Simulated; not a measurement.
P:
```xyz
4
Lattice="1.6559 -5.0862 0.0000 1.6559 5.0862 0.0000 0.0000 0.0000 4.1195" Properties=species:S:1:pos:R:3 pbc="T T T"
P      1.6559     1.0830     2.3509
P      1.6559    -1.0830     1.7686
P      1.6559    -4.0032     3.8283
P      1.6559     4.0032     0.2912
```

Relaxed with LDA. Special points in fractions of this cell's reciprocal vectors: Γ (0.000, 0.000, 0.000); Y (-0.500, 0.500, 0.000); C0 (-0.276, 0.724, 0.000); Σ0 (0.276, 0.276, 0.000); Z (0.000, 0.000, 0.500); A0 (0.276, 0.276, 0.500); E0 (-0.276, 0.724, 0.500); T (-0.500, 0.500, 0.500); S (0.000, 0.500, 0.000); R (0.000, 0.500, 0.500).

Task: List the band energies nearest the Fermi level at these points for DFT-LDA with PAW potentials.

Result: In eV from the Fermi level; about four levels below and three above (degenerate sets whole), none deeper than 8.9 eV; points with the same levels are listed once.

```csv
k,below,above
Γ,-4.06 -2.85 -2.63 -1.28,1.08 1.22 1.89
Y,-4.36 -2.12 -1.83 -0.46,0.49 0.71 2.48
C0,-3.61 -3.10 -2.79 -2.02,0.53 0.60 1.27
Z,-3.03 -3.03 -0.75 -0.75,1.51 1.51 2.20 2.20
A0,-4.68 -4.68 -2.12 -2.12,2.06 2.06 4.11 4.11
T,-2.37 -2.37 -1.15 -1.15,1.30 1.30 2.78 2.78
S,-3.14 -3.14 -2.58 -2.58,0.76 0.76 1.10 1.10
R,-5.77 -5.77 -2.07 -2.07,1.56 1.56 4.93 4.93
```

Space group Cmce (black phosphorus). Symmetry was held in the LDA relaxation. A crystal of weakly bound layers computed without a dispersion correction: the cell and the soft elastic constants depend strongly on that. The measured gap is 0.35 eV (temperature not stated; as given in arXiv:1807.05623), which this level misses: it gives a metal. The bands cross the Fermi level between the listed points (the highest valence band reaches 0.24 eV between Γ and Y), so the levels above don't show a gap.

Potentials: the earlier of the program's two PAW sets. The files were generated under PBE; for other functionals the program regenerates the frozen cores, and for LDA and PBEsol the local potential too.
